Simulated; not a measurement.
# AlH6PSi: a spread of methods and bases, part 2 of 2

Gaussian basis; the settings change from run to run. Earlier steps stand in the parts before.

## 7. rPW86-PBE/cc-pVDZ

Options: coordinates scaled by 0.92, relativity set to none.

in.yaml

```yaml
crystal:
  periodic: [false, false, false]
  atoms:
    - {symbol: Si, position_ang: [-0.962213, 0.930888, -0.917505]}
    - {symbol: Al, position_ang: [0.789559, 0.255137, 0.337551]}
    - {symbol: P, position_ang: [0.580109, -1.407833, 1.664021]}
    - {symbol: H, position_ang: [-2.101408, 0.217579, -0.647231]}
    - {symbol: H, position_ang: [-0.681376, 0.765250, -2.251503]}
    - {symbol: H, position_ang: [-1.245632, 2.259911, -0.726936]}
    - {symbol: H, position_ang: [2.052667, 0.991451, 0.347306]}
    - {symbol: H, position_ang: [-0.093955, -2.133077, 0.812115]}
    - {symbol: H, position_ang: [1.743667, -1.921811, 1.366452]}
basis:
  gaussian: {orbitals: cc-pVDZ}
hamiltonian: {xc: {name: rPW86-PBE}, pseudopotentials: {relativity: none}}
```

The run is started by

```
$ dft run in.yaml --threads 2 --pin off --events-out ev --progress --plain --max-ram 4352MiB
```

The program printed:

```text
Functional definition: rPW86-PBE
  name "rPW86-PBE"
  cite "Murray, Lee & Langreth, J. Chem. Theory Comput. 5, 2754 (2009) doi:10.1021/ct900365q"
  cite "Perdew, Burke & Ernzerhof, Phys. Rev. Lett. 77, 3865 (1996) doi:10.1103/PhysRevLett.77.3865"
  parent pbe
  exchange = rpw86_x
  correlation = pbe_c
1101 factors; their error is unknown
mean field evaluation 1: about -23881.1261 eV, gradient 2.5e1 eV
mean field evaluation 2: about -23882.2924 eV, gradient 2.0e1 eV
mean field evaluation 4: about -23883.7519 eV, gradient 1.4e0 eV
mean field evaluation 8: about -23883.7223 eV, gradient 7.8e-2 eV
mean field -23883.72231544 eV, -877.7106061240 hartree, gradient 5.8e-5 eV, S^2 0.000000; 0 other end points of the search recorded, 0 dependent functions left out
reference -23883.72243282 eV, -877.7106104378 hartree; 24, 24 occupied and 60, 60 virtual orbitals, 1101 factors
Total energy: -23883.72243282 eV, -877.7106104378 hartree
```

It took 3.1 s on 2 threads of Arm Neoverse V1, shared host; peak memory 0.39 GiB.

## 8. rPW86-PBE/aug-cc-pVTZ

Options: density fitting with cc-pVTZ-jkfit.

in.yaml

```yaml
crystal:
  periodic: [false, false, false]
  atoms:
    - {symbol: Si, position_ang: [-1.045884, 1.011835, -0.997288]}
    - {symbol: Al, position_ang: [0.858216, 0.277323, 0.366903]}
    - {symbol: P, position_ang: [0.630553, -1.530253, 1.808718]}
    - {symbol: H, position_ang: [-2.284139, 0.236499, -0.703512]}
    - {symbol: H, position_ang: [-0.740626, 0.831793, -2.447286]}
    - {symbol: H, position_ang: [-1.353948, 2.456425, -0.790148]}
    - {symbol: H, position_ang: [2.231160, 1.077665, 0.377506]}
    - {symbol: H, position_ang: [-0.102125, -2.318562, 0.882733]}
    - {symbol: H, position_ang: [1.895290, -2.088925, 1.485273]}
basis:
  gaussian: {orbitals: aug-cc-pVTZ, fitting: {mean_field: cc-pVTZ-jkfit}}
hamiltonian: {xc: {name: rPW86-PBE}}
output: {forces: true}
```

The command is unchanged.

The program printed, shortened:

```text
Functional definition: rPW86-PBE
  name "rPW86-PBE"
  cite "Murray, Lee & Langreth, J. Chem. Theory Comput. 5, 2754 (2009) doi:10.1021/ct900365q"
  cite "Perdew, Burke & Ernzerhof, Phys. Rev. Lett. 77, 3865 (1996) doi:10.1103/PhysRevLett.77.3865"
  parent pbe
[...]
543 factors; integrals over basis functions are off by at most 7.4e-1 eV
[...]
mean field -23886.78363040 eV, -877.8231073739 hartree, gradient 4.4e-5 eV, S^2 0.000000; 0 other end points of the search recorded, 0 dependent functions left out
[...]
reference -23886.78381680 eV, -877.8231142240 hartree; 24, 24 occupied and 264, 264 virtual orbitals, 543 factors
Total energy: -23886.78381680 eV, -877.8231142240 hartree
Atom 0 at    -1.045884     1.011835    -0.997288 Å, force     0.023857     0.006634     0.028227 eV/Å
Atom 1 at     0.858216     0.277323     0.366903 Å, force     0.048486     0.111824    -0.108877 eV/Å
Atom 2 at     0.630553    -1.530253     1.808718 Å, force    -0.084511     0.008288     0.317454 eV/Å
Atom 3 at    -2.284139     0.236499    -0.703512 Å, force    -0.098573    -0.047475     0.009260 eV/Å
Atom 4 at    -0.740626     0.831793    -2.447286 Å, force     0.013082    -0.008179    -0.107405 eV/Å
Atom 5 at    -1.353948     2.456425    -0.790148 Å, force    -0.036802     0.106910     0.001253 eV/Å
Atom 6 at     2.231160     1.077665     0.377506 Å, force     0.058293     0.042491     0.011047 eV/Å
Atom 7 at    -0.102125    -2.318562     0.882733 Å, force    -0.099191    -0.124991    -0.115153 eV/Å
Atom 8 at     1.895290    -2.088925     1.485273 Å, force     0.175358    -0.095502    -0.035807 eV/Å
Dipole moment:     0.064302    -0.046940    -0.071112 e Å
```

Run time: 14 s. Hardware: 2 threads of Arm Neoverse V1, shared host; peak memory 0.45 GiB.

Largest force 0.329 eV/Å, dipole 0.51 D.

## 9. LC-wPBE/STO-3G

Set apart from the defaults: atoms shaken by 0.08 Å, the search for lower states set to full.

in.yaml

```yaml
crystal:
  periodic: [false, false, false]
  atoms:
    - {symbol: Si, position_ang: [-1.097741, 1.036329, -1.102091]}
    - {symbol: Al, position_ang: [0.879515, 0.209004, 0.500072]}
    - {symbol: P, position_ang: [0.713303, -1.474973, 1.894700]}
    - {symbol: H, position_ang: [-2.336724, 0.227422, -0.714437]}
    - {symbol: H, position_ang: [-0.752833, 0.932554, -2.577301]}
    - {symbol: H, position_ang: [-1.409413, 2.552971, -0.872779]}
    - {symbol: H, position_ang: [2.104876, 1.014235, 0.372540]}
    - {symbol: H, position_ang: [-0.058920, -2.324889, 0.819279]}
    - {symbol: H, position_ang: [1.815001, -2.133151, 1.365058]}
basis:
  gaussian: {orbitals: STO-3G}
hamiltonian: {xc: {name: LC-wPBE}}
scf: {lower_state_search: full}
```

The command is unchanged.

The program printed, shortened:

```text
Functional definition: LC-wPBE
  name "LC-wPBE"
  cite "Vydrov & Scuseria, J. Chem. Phys. 125, 234109 (2006) doi:10.1063/1.2409292"
  cite "Heyd & Scuseria, J. Chem. Phys. 120, 7274 (2004) doi:10.1063/1.1668634"
  cite "Ernzerhof & Perdew, J. Chem. Phys. 109, 3313 (1998) doi:10.1063/1.476928"
  cite "Perdew, Burke & Ernzerhof, Phys. Rev. Lett. 77, 3865 (1996) doi:10.1103/PhysRevLett.77.3865"
  parent pbe
[...]
361 factors; integrals over basis functions are off by at most 7.3e-5 eV
189 factors; integrals over basis functions are off by at most 5.6e-6 eV
[...]
mean field -23574.24859153 eV, -866.3376565391 hartree, gradient 2.0e-5 eV, S^2 0.000000; 0 other end points of the search recorded, 0 dependent functions left out
reference -23574.24859153 eV, -866.3376565393 hartree; 24, 24 occupied and 9, 9 virtual orbitals, 361 factors
Total energy: -23574.24859153 eV, -866.3376565393 hartree
```

Wall time 0.7 s (2 threads of Arm Neoverse V1, shared host); peak memory 0.39 GiB.

## 10. B3LYP5/STO-3G

This run has multiplicity 3, coordinates scaled by 1.05, relativity set to none, high accuracy, the search for lower states set to full.

in.yaml

```yaml
crystal:
  periodic: [false, false, false]
  atoms:
    - {symbol: Si, position_ang: [-1.098178, 1.062426, -1.047153]}
    - {symbol: Al, position_ang: [0.901127, 0.291189, 0.385248]}
    - {symbol: P, position_ang: [0.662081, -1.606765, 1.899154]}
    - {symbol: H, position_ang: [-2.398346, 0.248324, -0.738688]}
    - {symbol: H, position_ang: [-0.777658, 0.873383, -2.569650]}
    - {symbol: H, position_ang: [-1.421645, 2.579246, -0.829656]}
    - {symbol: H, position_ang: [2.342718, 1.131548, 0.396382]}
    - {symbol: H, position_ang: [-0.107231, -2.434490, 0.926870]}
    - {symbol: H, position_ang: [1.990055, -2.193371, 1.559537]}
basis:
  gaussian: {orbitals: STO-3G}
magnetization: {spin_polarized: true, initial_magnetization: 2}
hamiltonian: {xc: {name: B3LYP5}, pseudopotentials: {relativity: none}}
accuracy: high
scf: {lower_state_search: full}
output: {forces: true}
```

Same command.

The program printed, shortened:

```text
Functional definition: B3LYP5
  name "B3LYP5"
  cite "Stephens, Devlin, Chabalowski & Frisch, J. Phys. Chem. 98, 11623 (1994) doi:10.1021/j100096a001"
  cite "Becke, Phys. Rev. A 38, 3098 (1988) doi:10.1103/PhysRevA.38.3098"
  cite "Lee, Yang & Parr, Phys. Rev. B 37, 785 (1988) doi:10.1103/PhysRevB.37.785"
  cite "Vosko, Wilk & Nusair, Can. J. Phys. 58, 1200 (1980) doi:10.1139/p80-159"
[...]
615 factors; integrals over basis functions are off by at most 1.2e-8 eV
[...]
mean field -23573.82954019 eV, -866.3222566865 hartree, gradient 2.5e-8 eV, S^2 2.008007; 12 other end points of the search recorded, 0 dependent functions left out
[...]
reference -23573.82957715 eV, -866.3222580446 hartree; 25, 23 occupied and 8, 10 virtual orbitals, 615 factors
Total energy: -23573.82957715 eV, -866.3222580446 hartree
Atom 0 at    -1.098178     1.062426    -1.047153 Å, force    -1.353127     0.904771     0.087863 eV/Å
Atom 1 at     0.901127     0.291189     0.385248 Å, force     2.533144    -0.071941    -3.473664 eV/Å
Atom 2 at     0.662081    -1.606765     1.899154 Å, force     0.168163    -1.767771    -0.141696 eV/Å
Atom 3 at    -2.398346     0.248324    -0.738688 Å, force     1.681535     1.212888    -0.637588 eV/Å
Atom 4 at    -0.777658     0.873383    -2.569650 Å, force    -0.456165     0.226135     2.235430 eV/Å
Atom 5 at    -1.421645     2.579246    -0.829656 Å, force     0.068047    -1.845318    -0.566887 eV/Å
Atom 6 at     2.342718     1.131548     0.396382 Å, force    -1.982138    -0.129641     1.069825 eV/Å
Atom 7 at    -0.107231    -2.434490     0.926870 Å, force     1.022707     0.835238     1.190623 eV/Å
Atom 8 at     1.990055    -2.193371     1.559537 Å, force    -1.682165     0.635639     0.236094 eV/Å
Dipole moment:    -0.017474    -0.373780     0.440281 e Å
```

Wall time 13 s (2 threads of Arm Neoverse V1, shared host); peak memory 0.39 GiB.

Largest force 4.300 eV/Å, dipole 2.78 D, ⟨S²⟩ 2.008.

## 11. The runs in one table

```tsv
level	charge	multiplicity	geometry	functions	energy (eV)	time
B2PLYP/cc-pVDZ	1	2	relaxed	84	-23840.977	9.5 s
LC-wPBE/pcseg-2	0	1	shaken	186	-23854.327	2.7 s
PBEsol/aug-cc-pVDZ	-1	2	relaxed	135	-23804.218	12 s
BLYP/cc-pVDZ	0	1	relaxed	84	-23859.878	5.5 s
wPBEh/def2-mTZVP	-1	2	scaled	84	-23897.849	2.6 s
rPW86-PBE/cc-pVDZ	0	1	scaled	84	-23883.722	3.1 s
rPW86-PBE/aug-cc-pVTZ	0	1	relaxed	288	-23886.784	14 s
LC-wPBE/STO-3G	0	1	shaken	33	-23574.249	0.7 s
B3LYP5/STO-3G	0	3	scaled	33	-23573.830	13 s
```

## 12. What came out

This closing draws on all 2 parts.

```
                                         quantity                        value
                                             runs                            9
                                         quickest        LC-wPBE/STO-3G, 0.7 s
                                          slowest  rPW86-PBE/aug-cc-pVTZ, 14 s
spread of total energies, same state and geometry                      26.9 eV
                  dipole, same state and geometry               0.51 to 0.63 D
```

What this shows: Run time spans a factor of 19, from LC-wPBE/STO-3G to rPW86-PBE/aug-cc-pVTZ. The jobs differ in tasks and options as well as level. At the PBE0-D4/def2-TZVP geometry and in the same state, runs without warnings or point charges leave forces up to 0.71 eV/Å (BLYP/cc-pVDZ).
